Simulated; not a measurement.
**CHNS: from a rough start to a minimum**

The task is to find a stationary geometry of CHNS, check the end point by its vibrations and derive ideal-gas thermochemistry.

The runs use an electronic-structure code, Gaussian basis; RKS PBE0-D4/def2-TZVP.

Levels to be run: relaxation at PBE0-D4/def2-TZVP; harmonic vibrations at the same level.

1 further run of the same task is left out (set aside as unsound or not needed).

### Step 1. Where the work starts

SMILES `N=C=S`, 4 atoms, charge 0, spin multiplicity 1.

Atoms are counted from 1 here; the program's logs count them from 0.

Bond lengths: N1–C2 1.196 Å, N1–H4 0.996 Å, C2–S3 1.550 Å. Angles: C2–N1–H4 137.2°, N1–C2–S3 169.4°.

The start is a GFN2-xTB geometry.

### Step 2. Optimising with PBE0-D4/def2-TZVP

in.yaml

```yaml
crystal:
  periodic: [false, false, false]
  atoms:
    - {symbol: N, position_ang: [-0.270710, 0.605530, -0.451570]}
    - {symbol: C, position_ang: [0.267330, -0.245190, 0.195210]}
    - {symbol: S, position_ang: [1.205300, -1.211630, 0.961580]}
    - {symbol: H, position_ang: [-1.201920, 0.851280, -0.705210]}
basis:
  gaussian: {orbitals: def2-TZVP}
hamiltonian: {xc: pbe0, dispersion: d4}
relax: {f_tol: 0.005, max_steps: 150}
```

Command:

```
> dft run in.yaml --threads 2 --pin off --events-out ev --progress --plain --max-ram 32768MiB --backend cpu
```

Further steps of the session: Force constants and modes.

Q: Predict the results of all the runs planned. Wanted: point group; shift from the start; total energy; dispersion term; dipole moment; lowest, highest wavenumber; zero-point energy.

The runs gave:

| quantity | value |
| --- | --- |
| point group | Cs |
| steps | 7 |
| shift from the start (rms) | 0.053 Å |
| total energy | -13372.7907 eV |
| dispersion term | -52 meV |
| dipole moment | 2.01 D |
| lowest, highest wavenumber | 463, 3713 cm⁻¹ |
| zero-point energy | 11.9 kcal/mol |
| entropy at 298.15 K | 250.1 J/(mol K) |

The atoms moved 0.05 Å (rms) from the start; the bond that changed most is C2–S3, from 1.550 to 1.563 Å. No mode is imaginary: a true minimum at this level. The stiffest mode, 3713 cm⁻¹, is an N–H stretch. Harmonic hybrid wavenumbers usually lie a few per cent above measured fundamentals. The largest Mulliken charge, +0.29 e, sits on H4.

**Sources of the measured values.**

From CRC Handbook of Chemistry and Physics, for the gas of CHNS at 298.15 K: entropy 247.8 J/mol/K.

Timing: 3 timed runs behind this (inputs of 4 atoms) needed 1.6 to 20 s of wall time each, on 2 threads of AMD EPYC 7R13. Among them: PBE0-D4/def2-TZVP relaxation, 17 s; PBE0-D4/def2-TZVP vibrational analysis, 20 s. The times give a sense of scale, and aren't a controlled comparison. The hosts were shared with other jobs. The program was a development build.
